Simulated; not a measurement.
# C3H4N2: one molecule under many settings

Aim: run C3H4N2 under a spread of inputs, and see what each costs and gives.

Computed with an electronic-structure code, Gaussian basis. Level: the settings change from run to run.

## 1. The geometry

The structure was relaxed beforehand with PBE0-D4 in a triple-zeta def2 set.

SMILES `N=C1CC1=N`, 9 atoms, charge 0, spin multiplicity 1.

Atoms are counted from 1 here; the program's logs count them from 0.

Bond lengths: N1–C2 1.255 Å, N1–H6 1.022 Å, C2–C3 1.491 Å, C2–C4 1.442 Å, C3–C4 1.491 Å, C3–H7 1.090 Å, C3–H8 1.090 Å, C4–N5 1.255 Å, N5–H9 1.022 Å. Angles: C2–N1–H6 110.6°, N1–C2–C3 143.3°, N1–C2–C4 155.6°, C3–C2–C4 61.1°, C2–C3–C4 57.8°, C2–C3–H7 118.4°, C2–C3–H8 118.4°, C4–C3–H7 118.4°, C4–C3–H8 118.4°, H7–C3–H8 114.2°, C2–C4–C3 61.1°, C2–C4–N5 155.6°, C3–C4–N5 143.3°, C4–N5–H9 110.6°.

Coordinates:

```xyz
9
C3H4N2
N    -0.15665    0.35738   -1.92772
C     0.01843    0.02445   -0.73061
C     0.66418   -0.99517    0.14529
C    -0.11875    0.14645    0.69983
N    -0.51112    0.67276    1.76924
H    -0.72175    1.20712   -1.98520
H     0.22748   -1.99241    0.18874
H     1.74877   -0.97828    0.24759
H    -1.06208    1.51162    1.57565
```

## 2. r2SCAN0/def2-TZVPD

This run has unrestricted orbitals, a grid of angular degree 47, finite nuclei, D3(BJ) with three-body dispersion, relativity set to none.

Contents of in.yaml:

```yaml
crystal:
  periodic: [false, false, false]
  atoms:
    - {symbol: N, position_ang: [-0.156651, 0.357380, -1.927724]}
    - {symbol: C, position_ang: [0.018434, 0.024446, -0.730608]}
    - {symbol: C, position_ang: [0.664176, -0.995168, 0.145287]}
    - {symbol: C, position_ang: [-0.118754, 0.146452, 0.699828]}
    - {symbol: N, position_ang: [-0.511122, 0.672756, 1.769238]}
    - {symbol: H, position_ang: [-0.721750, 1.207116, -1.985201]}
    - {symbol: H, position_ang: [0.227482, -1.992414, 0.188738]}
    - {symbol: H, position_ang: [1.748767, -0.978284, 0.247592]}
    - {symbol: H, position_ang: [-1.062081, 1.511616, 1.575650]}
basis:
  gaussian: {orbitals: def2-TZVPD, final_grid: {core_spheres: 20, valence_spheres: 16, degree: 47}, nuclear_model: gaussian}
magnetization: {spin_polarized: true, initial_magnetization: 0}
hamiltonian: {xc: {name: r2SCAN0}, dispersion: d3bjatm, pseudopotentials: {relativity: none}}
```

Command:

```console
dft run in.yaml --threads 2 --pin off --events-out ev --progress --plain --max-ram 4352MiB
```

The program printed:

```text
Functional definition: r2SCAN0
  name "r2SCAN0"
  cite "Bursch, Neugebauer, Ehlert & Grimme, J. Chem. Phys. 156, 134105 (2022) doi:10.1063/5.0086040"
  cite "Furness, Kaplan, Ning, Perdew & Sun, J. Phys. Chem. Lett. 11, 8208 (2020) doi:10.1021/acs.jpclett.0c02405"
  cite "Furness, Kaplan, Ning, Perdew & Sun, J. Phys. Chem. Lett. 11, 9248 (2020) doi:10.1021/acs.jpclett.0c03077"
  parent r2scan
  parameter a = 0.25
  parameter k0 = 0.174
  parameter k1 = 0.065
  parameter a1 = 4.9479
  exchange = (1 - a)*r2scan_x(k0 = k0, k1 = k1, a1 = a1) + a*exact_x
  correlation = r2scan_c
1084 factors; their error is unknown
mean field evaluation 1: about -6144.0839 eV, gradient 4.1e1 eV
mean field evaluation 2: about -6143.4099 eV, gradient 4.2e1 eV
mean field evaluation 4: about -6150.8429 eV, gradient 2.2e0 eV
mean field evaluation 8: about -6150.8713 eV, gradient 9.4e-2 eV
mean field evaluation 16: about -6150.8685 eV, gradient 3.8e-4 eV
mean field -6150.86847802 eV, -226.0402473588 hartree, gradient 5.7e-5 eV, S^2 0.000000; 1 other end points of the search recorded, 0 dependent functions left out
reference -6150.86849118 eV, -226.0402478424 hartree; 18, 18 occupied and 203, 203 virtual orbitals, 1084 factors
Total energy: -6150.92067770 eV, -226.0421656618 hartree
```

Run time: 15 s. Hardware: 2 threads of Arm Neoverse V2, shared host; peak memory 0.64 GiB.

⟨S²⟩ 0.000.

## 3. B3LYP/6-31++G**

Set apart from the defaults: coordinates scaled by 0.92.

Contents of in.yaml:

```yaml
crystal:
  periodic: [false, false, false]
  atoms:
    - {symbol: N, position_ang: [-0.144119, 0.328790, -1.773506]}
    - {symbol: C, position_ang: [0.016959, 0.022490, -0.672159]}
    - {symbol: C, position_ang: [0.611042, -0.915554, 0.133664]}
    - {symbol: C, position_ang: [-0.109254, 0.134736, 0.643841]}
    - {symbol: N, position_ang: [-0.470233, 0.618936, 1.627699]}
    - {symbol: H, position_ang: [-0.664010, 1.110546, -1.826385]}
    - {symbol: H, position_ang: [0.209283, -1.833021, 0.173639]}
    - {symbol: H, position_ang: [1.608865, -0.900021, 0.227785]}
    - {symbol: H, position_ang: [-0.977114, 1.390687, 1.449598]}
basis:
  gaussian: {orbitals: "6-31++G**"}
hamiltonian: {xc: {name: B3LYP}}
output: {forces: true}
```

The command is unchanged.

The program printed, cut to the lines that bear on the results:

```text
Functional definition: B3LYP
  name "B3LYP"
  cite "Stephens, Devlin, Chabalowski & Frisch, J. Phys. Chem. 98, 11623 (1994) doi:10.1021/j100096a001"
  cite "Becke, Phys. Rev. A 38, 3098 (1988) doi:10.1103/PhysRevA.38.3098"
  cite "Lee, Yang & Parr, Phys. Rev. B 37, 785 (1988) doi:10.1103/PhysRevB.37.785"
  cite "Vosko, Wilk & Nusair, Can. J. Phys. 58, 1200 (1980) doi:10.1139/p80-159"
[...]
1073 factors; integrals over basis functions are off by at most 1.3e-3 eV
[...]
mean field -6150.57771150 eV, -226.0295618864 hartree, gradient 2.5e-5 eV, S^2 0.000000; 0 other end points of the search recorded, 0 dependent functions left out
[...]
reference -6150.57801718 eV, -226.0295731197 hartree; 18, 18 occupied and 101, 101 virtual orbitals, 1073 factors
Total energy: -6150.57801718 eV, -226.0295731197 hartree
Atom 0 at    -0.144119     0.328790    -1.773506 Å, force     0.526474    -0.152111   -10.854602 eV/Å
Atom 1 at     0.016959     0.022490    -0.672159 Å, force     0.449413    -0.840720     2.804711 eV/Å
Atom 2 at     0.611042    -0.915554     0.133664 Å, force     2.244873    -3.397091     0.505060 eV/Å
Atom 3 at    -0.109254     0.134736     0.643841 Å, force     0.956994    -1.292205    -2.487903 eV/Å
Atom 4 at    -0.470233     0.618936     1.627699 Å, force    -1.532993     1.681644    10.627526 eV/Å
Atom 5 at    -0.664010     1.110546    -1.826385 Å, force    -2.567246     3.897920    -0.832094 eV/Å
Atom 6 at     0.209283    -1.833021     0.173639 Å, force    -1.482232    -3.752822     0.177354 eV/Å
Atom 7 at     1.608865    -0.900021     0.227785 Å, force     4.018604    -0.084877     0.393229 eV/Å
Atom 8 at    -0.977114     1.390687     1.449598 Å, force    -2.613888     3.940263    -0.333280 eV/Å
Dipole moment:    -0.129320     0.195477    -0.029077 e Å
```

It took 2 s on 2 threads of Arm Neoverse V2, shared host.

Largest force 10.868 eV/Å, dipole 1.13 D.

## 4. B2PLYP/def2-TZVPP

This run has charge -1, multiplicity 2.

Contents of in.yaml:

```yaml
crystal:
  periodic: [false, false, false]
  atoms:
    - {symbol: N, position_ang: [-0.156651, 0.357380, -1.927724]}
    - {symbol: C, position_ang: [0.018434, 0.024446, -0.730608]}
    - {symbol: C, position_ang: [0.664176, -0.995168, 0.145287]}
    - {symbol: C, position_ang: [-0.118754, 0.146452, 0.699828]}
    - {symbol: N, position_ang: [-0.511122, 0.672756, 1.769238]}
    - {symbol: H, position_ang: [-0.721750, 1.207116, -1.985201]}
    - {symbol: H, position_ang: [0.227482, -1.992414, 0.188738]}
    - {symbol: H, position_ang: [1.748767, -0.978284, 0.247592]}
    - {symbol: H, position_ang: [-1.062081, 1.511616, 1.575650]}
basis:
  gaussian: {orbitals: def2-TZVPP}
total_charge: -1
magnetization: {spin_polarized: true, initial_magnetization: 1}
hamiltonian: {xc: {name: B2PLYP}}
output: {forces: true}
```

The command is unchanged.

The program printed, cut to the lines that bear on the results:

```text
Functional definition: B2PLYP
  name "B2PLYP"
  cite "Grimme, J. Chem. Phys. 124, 034108 (2006) doi:10.1063/1.2148954"
  cite "Becke, Phys. Rev. A 38, 3098 (1988) doi:10.1103/PhysRevA.38.3098"
  cite "Lee, Yang & Parr, Phys. Rev. B 37, 785 (1988) doi:10.1103/PhysRevB.37.785"
[...]
1276 factors; integrals over basis functions are off by at most 1.0e-3 eV
[...]
mean field -6142.36075224 eV, -225.7275942031 hartree, gradient 4.6e-6 eV, S^2 0.769049; 0 other end points of the search recorded, 0 dependent functions left out
5 core orbitals not correlated: weight in the atoms' cores, before any rotation towards them, 1.000 or more for the frozen orbitals, at most 0.000 for the correlated occupied ones
reference -6142.36091452 eV, -225.7276001670 hartree; 14, 13 occupied and 192, 193 virtual orbitals, 1276 factors
second order -29.59183200 eV of doubles, -0.00000000 eV of singles
[...]
Total energy: -6150.35070916 eV, -226.0212197043 hartree
Atom 0 at    -0.156651     0.357380    -1.927724 Å, force    -0.409752     0.837444    -3.832648 eV/Å
Atom 1 at     0.018434     0.024446    -0.730608 Å, force    -0.096125    -0.186568     5.623469 eV/Å
Atom 2 at     0.664176    -0.995168     0.145287 Å, force     0.006718    -0.012085     0.001681 eV/Å
Atom 3 at    -0.118754     0.146452     0.699828 Å, force     0.965151    -1.128338    -5.427990 eV/Å
Atom 4 at    -0.511122     0.672756     1.769238 Å, force    -1.110242     1.463899     3.490542 eV/Å
Atom 5 at    -0.721750     1.207116    -1.985201 Å, force     0.053778    -0.083306     0.077236 eV/Å
Atom 6 at     0.227482    -1.992414     0.188738 Å, force     0.086562    -0.515761     0.051421 eV/Å
Atom 7 at     1.748767    -0.978284     0.247592 Å, force     0.439433    -0.279459     0.066849 eV/Å
Atom 8 at    -1.062081     1.511616     1.575650 Å, force     0.064478    -0.095827    -0.050559 eV/Å
Dipole moment:    -0.098537     0.148997    -0.022160 e Å
```

It took 23 s on 2 threads of Arm Neoverse V2, shared host; peak memory 1 GiB.

Largest force 5.627 eV/Å, ⟨S²⟩ 0.769.

## 5. PBE0-DH/aug-cc-pVTZ

This run has atoms shaken by 0.03 Å, the search for lower states set to full.

Contents of in.yaml:

```yaml
crystal:
  periodic: [false, false, false]
  atoms:
    - {symbol: N, position_ang: [-0.134729, 0.451512, -1.939488]}
    - {symbol: C, position_ang: [0.045451, 0.002629, -0.713715]}
    - {symbol: C, position_ang: [0.666646, -0.985126, 0.129555]}
    - {symbol: C, position_ang: [-0.133150, 0.192492, 0.669704]}
    - {symbol: N, position_ang: [-0.517920, 0.680859, 1.721167]}
    - {symbol: H, position_ang: [-0.722687, 1.212703, -1.938602]}
    - {symbol: H, position_ang: [0.258731, -1.947897, 0.154383]}
    - {symbol: H, position_ang: [1.734672, -0.953806, 0.252136]}
    - {symbol: H, position_ang: [-1.051502, 1.546753, 1.586567]}
basis:
  gaussian: {orbitals: aug-cc-pVTZ}
hamiltonian: {xc: {name: PBE0-DH}}
scf: {lower_state_search: full}
```

The command is unchanged.

The program printed, cut to the lines that bear on the results:

```text
Functional definition: PBE0-DH
  name "PBE0-DH"
  cite "Brémond & Adamo, J. Chem. Phys. 135, 024106 (2011) doi:10.1063/1.3604569"
  cite "Perdew, Burke & Ernzerhof, Phys. Rev. Lett. 77, 3865 (1996) doi:10.1103/PhysRevLett.77.3865"
[...]
1864 factors; integrals over basis functions are off by at most 9.8e-4 eV
[...]
mean field -6143.88215977 eV, -225.7835048988 hartree, gradient 3.9e-6 eV, S^2 0.000000; 0 other end points of the search recorded, 0 dependent functions left out
5 core orbitals not correlated: weight in the atoms' cores, before any rotation towards them, 1.000 or more for the frozen orbitals, at most 0.000 for the correlated occupied ones
reference -6143.88218884 eV, -225.7835059668 hartree; 13, 13 occupied and 304, 304 virtual orbitals, 1864 factors
second order -29.80068971 eV of doubles, -0.00000000 eV of singles
Total energy: -6147.60727505 eV, -225.9204003602 hartree
```

Run time: 14 s. Hardware: 2 threads of Arm Neoverse V2, shared host; peak memory 1.3 GiB.

## 6. PBE0-DH/def2-TZVPP

Set apart from the defaults: multiplicity 3.

Contents of in.yaml:

```yaml
crystal:
  periodic: [false, false, false]
  atoms:
    - {symbol: N, position_ang: [-0.156651, 0.357380, -1.927724]}
    - {symbol: C, position_ang: [0.018434, 0.024446, -0.730608]}
    - {symbol: C, position_ang: [0.664176, -0.995168, 0.145287]}
    - {symbol: C, position_ang: [-0.118754, 0.146452, 0.699828]}
    - {symbol: N, position_ang: [-0.511122, 0.672756, 1.769238]}
    - {symbol: H, position_ang: [-0.721750, 1.207116, -1.985201]}
    - {symbol: H, position_ang: [0.227482, -1.992414, 0.188738]}
    - {symbol: H, position_ang: [1.748767, -0.978284, 0.247592]}
    - {symbol: H, position_ang: [-1.062081, 1.511616, 1.575650]}
basis:
  gaussian: {orbitals: def2-TZVPP}
magnetization: {spin_polarized: true, initial_magnetization: 2}
hamiltonian: {xc: {name: PBE0-DH}}
output: {forces: true}
```

The command is unchanged.

The program printed, cut to the lines that bear on the results:

```text
Functional definition: PBE0-DH
  name "PBE0-DH"
  cite "Brémond & Adamo, J. Chem. Phys. 135, 024106 (2011) doi:10.1063/1.3604569"
  cite "Perdew, Burke & Ernzerhof, Phys. Rev. Lett. 77, 3865 (1996) doi:10.1103/PhysRevLett.77.3865"
[...]
1276 factors; integrals over basis functions are off by at most 1.0e-3 eV
[...]
mean field -6141.71365606 eV, -225.7038138573 hartree, gradient 4.5e-6 eV, S^2 2.037022; 4 other end points of the search recorded, 0 dependent functions left out
5 core orbitals not correlated: weight in the atoms' cores, before any rotation towards them, 1.000 or more for the frozen orbitals, at most 0.000 for the correlated occupied ones
reference -6141.71367446 eV, -225.7038145334 hartree; 14, 12 occupied and 192, 194 virtual orbitals, 1276 factors
second order -30.01229109 eV of doubles, -0.00000000 eV of singles
[...]
Total energy: -6145.46521085 eV, -225.8416809527 hartree
Atom 0 at    -0.156651     0.357380    -1.927724 Å, force    -1.046339     1.554718     0.233077 eV/Å
Atom 1 at     0.018434     0.024446    -0.730608 Å, force     1.190733    -1.828372     0.689162 eV/Å
Atom 2 at     0.664176    -0.995168     0.145287 Å, force    -0.566329     0.854431    -0.127197 eV/Å
Atom 3 at    -0.118754     0.146452     0.699828 Å, force     1.272984    -1.896596    -0.135170 eV/Å
Atom 4 at    -0.511122     0.672756     1.769238 Å, force    -0.958623     1.476994    -0.683969 eV/Å
Atom 5 at    -0.721750     1.207116    -1.985201 Å, force     0.208264    -0.263438    -0.828021 eV/Å
Atom 6 at     0.227482    -1.992414     0.188738 Å, force    -0.163728     0.048636    -0.020799 eV/Å
Atom 7 at     1.748767    -0.978284     0.247592 Å, force     0.018724     0.171396    -0.011875 eV/Å
Atom 8 at    -1.062081     1.511616     1.575650 Å, force     0.044315    -0.117768     0.884791 eV/Å
Dipole moment:    -0.129367     0.195759    -0.029106 e Å
```

Wall time 30 s (2 threads of Arm Neoverse V2, shared host); peak memory 1 GiB.

Largest force 2.288 eV/Å, dipole 1.14 D, ⟨S²⟩ 2.037.

(Part 1 of 2 ends here.)
